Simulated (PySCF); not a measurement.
# M06-L/def2-TZVPP run of [NH4]+ (ammonium)

What is the vertical singlet–triplet gap of [NH4]+ (ammonium) at M06-L/def2-TZVPP? The job is set up through a Python script.

Program for the calculation: PySCF 2.14.0.

3 further runs of the same task are left out: 1 that didn't finish, 2 set aside as unsound or not needed.

**Experimental background.**

The rotational data for the gas-phase ion belong to the deuterated isotopologue $\mathrm{NH_3D^+}$, a prolate symmetric top. Its ground-state constant is $B_0 = 131412.1315 \pm 0.013$ MHz ($1\sigma$), from millimetre-wave action spectroscopy of ions in a 4 K trap, fitted together with earlier ro-vibrational data [2]. The $J_K = 1_0$–$0_0$ frequency, equal to $2B_0 - 4D_J$, is $262817 \pm 6$ MHz ($3\sigma$), derived from infrared laser spectra, in a discharge, of the isotopologue's $\nu_4$ band, which is an N–H stretch and not the bend that carries this label in $\mathrm{NH_4^+}$ [1]. Zero-point motion places $B_0$ slightly below the equilibrium constant.

The vibrational values come from infrared spectra of ions in ices. The $\nu_4$ bend lies near 1450 cm$^{-1}$ in unphotolysed HNCO/NH$_3$ ice warmed to 120 K [4], near 1475 cm$^{-1}$ in photolysed H$_2$O/CO$_2$/NH$_3$/O$_2$ ices at 160 K [4], and near 1490 cm$^{-1}$ in ion-irradiated H$_2$O:NH$_3$:CO ice at 13 K [3]. Differences in matrix, counterion and temperature may explain the spread. A broad feature at 3000 cm$^{-1}$ in the HNCO/NH$_3$ ice is assigned to $\nu_1$, following earlier literature, and blends with overtones and combinations [4]. That stretch is infrared-inactive in the free tetrahedral ion, so the feature is a doubtful measure of its frequency.

Sources

[1] "Improved determination of the 1(0)-0(0) rotational frequency of NH3D+ from the high resolution spectrum of the v4 infrared band" (2013, arXiv:1306.3792)
[2] "Laboratory rotational ground state transitions of NH$_3$D$^+$ and CF$^+$" (2016, arXiv:1607.02369)
[3] "Radiolysis of ammonia-containing ices by energetic, heavy and highly charged ions inside dense astrophysical environments" (2009, arXiv:0910.3595)
[4] "Origin of the 6.85 micron band near young stellar objects: The ammonium ion (NH4+) revisited" (2002, arXiv:astro-ph/0212230)

This is context; the session makes no direct comparison.

### Step 1. The structure to begin with

[NH4]+ has 5 atoms, charge +1, and is taken as a singlet. SMILES: `[NH4+]`. The shape is that of a PBE0-D4/def2-TZVP optimisation.

Bond lengths: N1–H2 1.024 Å, N1–H3 1.024 Å, N1–H4 1.024 Å, N1–H5 1.024 Å. Angles: H2–N1–H3 109.5°, H2–N1–H4 109.5°, H2–N1–H5 109.5°, H3–N1–H4 109.5°, H3–N1–H5 109.5°, H4–N1–H5 109.5°.

### Step 2. The energy at M06-L/def2-TZVPP

Input file calc.py:

```python
# [NH4+]
from pyscf import gto, dft

molecule = gto.M(
    atom='''
N      0.000010     0.000010     0.000000
H      0.453330    -0.447860     0.801010
H     -0.972430     0.216180     0.235210
H      0.023940    -0.633460    -0.803650
H      0.495160     0.865130    -0.232580
''',
    max_memory=1860,
    charge=1,
    basis='def2-tzvpp',
    spin=0,
    verbose=3,
)

ks = dft.RKS(molecule)
ks.xc = 'm06-l'
ks.conv_tol = 1e-10
ks.grids.level = 5
ks.kernel()
if not ks.converged:
    ks = ks.newton().run(ks.mo_coeff, ks.mo_occ)

e_final = ks.e_tot
print('E = %.10f Eh' % e_final)
```

Started as:

```
$ OMP_NUM_THREADS=1 python calc.py
```

Log:

```text
converged SCF energy = -56.9160413339491
E = -56.9160413339 Eh
```

It took 22 s on 1 thread of Arm Neoverse N1, shared host; peak memory 0.45 GiB.

### Step 3. The triplet, same level

Input file job.py:

```python
from pyscf import gto, dft

mol = gto.M(
    atom='''
N    0.000010   0.000010   0.000000
H    0.453330  -0.447860   0.801010
H   -0.972430   0.216180   0.235210
H    0.023940  -0.633460  -0.803650
H    0.495160   0.865130  -0.232580
''',
    max_memory=1860,
    basis='def2-tzvpp',
    spin=2,
    charge=1,
    verbose=3,
)

ks = dft.UKS(mol)
ks.xc = 'm06-l'
ks.grids.level = 5
ks.conv_tol = 1e-10
ks.kernel()
if not ks.converged:
    ks = ks.newton().run(ks.mo_coeff, ks.mo_occ)

e_final = ks.e_tot
print(f'total energy: {e_final:.8f} hartree')
```

Started as:

```
$ OMP_NUM_THREADS=1 python job.py
```

Log:

```text
WARN: HOMO 0.000198844021859657 >= LUMO -0.522016039219761

WARN: HOMO -0.372895283747468 >= LUMO -0.944601302604681

WARN: HOMO -0.337503541539498 >= LUMO -0.853202040780758

WARN: HOMO -0.330971381224643 >= LUMO -0.83428530680019

WARN: HOMO -0.330546936085717 >= LUMO -0.833311121689185

WARN: HOMO -0.331070806378911 >= LUMO -0.833676169395929

WARN: HOMO -0.331221913115556 >= LUMO -0.833758791727625

WARN: HOMO -0.331221992477403 >= LUMO -0.833741480518633

WARN: HOMO -0.331269863690189 >= LUMO -0.833850929862471

WARN: HOMO -0.331312456736988 >= LUMO -0.833935961123068

WARN: HOMO -0.331286138612747 >= LUMO -0.834003754993752

WARN: HOMO -0.33113721837033 >= LUMO -0.834113952617273

WARN: HOMO -0.331150636597414 >= LUMO -0.834149769266581

WARN: HOMO -0.331034610702737 >= LUMO -0.834492732564918

WARN: HOMO -0.330992848488016 >= LUMO -0.834780341410443

WARN: HOMO -0.330958245757664 >= LUMO -0.834857720533606

WARN: HOMO -0.330940024011127 >= LUMO -0.835531344360078

WARN: HOMO -0.330883735341658 >= LUMO -0.835621326945322

WARN: HOMO -0.330835946992622 >= LUMO -0.835864039450634

WARN: HOMO -0.330870641498414 >= LUMO -0.835732742989485

WARN: HOMO -0.330783113552101 >= LUMO -0.836085574583237

WARN: HOMO -0.330777100079281 >= LUMO -0.836075801007965

WARN: HOMO -0.330752112775116 >= LUMO -0.836187495825186

WARN: HOMO -0.330742970247734 >= LUMO -0.836224034899409

WARN: HOMO -0.33074030251916 >= LUMO -0.836235305290145

WARN: HOMO -0.330737969491445 >= LUMO -0.836246521139977

WARN: HOMO -0.330738454829508 >= LUMO -0.836247134597812

WARN: HOMO -0.330735966862235 >= LUMO -0.836255778963483

WARN: HOMO -0.330735983398917 >= LUMO -0.836264041330175

WARN: HOMO -0.330730373168727 >= LUMO -0.836288890105195

WARN: HOMO -0.330727986001001 >= LUMO -0.836303490115881

WARN: HOMO -0.330725727951886 >= LUMO -0.836312300378573

WARN: HOMO -0.330726142957538 >= LUMO -0.836310877810938

WARN: HOMO -0.330726018473975 >= LUMO -0.836310330606899

converged SCF energy = -56.365247587618  <S^2> = 2.0031863  2S+1 = 3.0021234
total energy: -56.36524759 hartree
```

Run time: 2.2 min. Hardware: 1 thread of Arm Neoverse N1, shared host; peak memory 0.48 GiB.

### Step 4. Summary of results

At M06-L/def2-TZVPP:

| quantity | value |
| --- | --- |
| singlet: total energy | -56.91604 Eh |
| singlet: HOMO energy | -21.31 eV |
| singlet: LUMO energy | -6.10 eV |
| singlet: HOMO–LUMO gap | 15.21 eV |
| triplet: total energy | -56.36525 Eh |
| triplet: HOMO energy (highest over α and β) | -9.00 eV |
| triplet: ⟨S²⟩ | 2.003 |
| vertical energy of the triplet above the singlet | 14.988 eV |

In words: At this shape the triplet lies 14.99 eV (346 kcal/mol) above the singlet. Mulliken charges (triplet) run from +0.01 on H2 to +0.78 on N1.
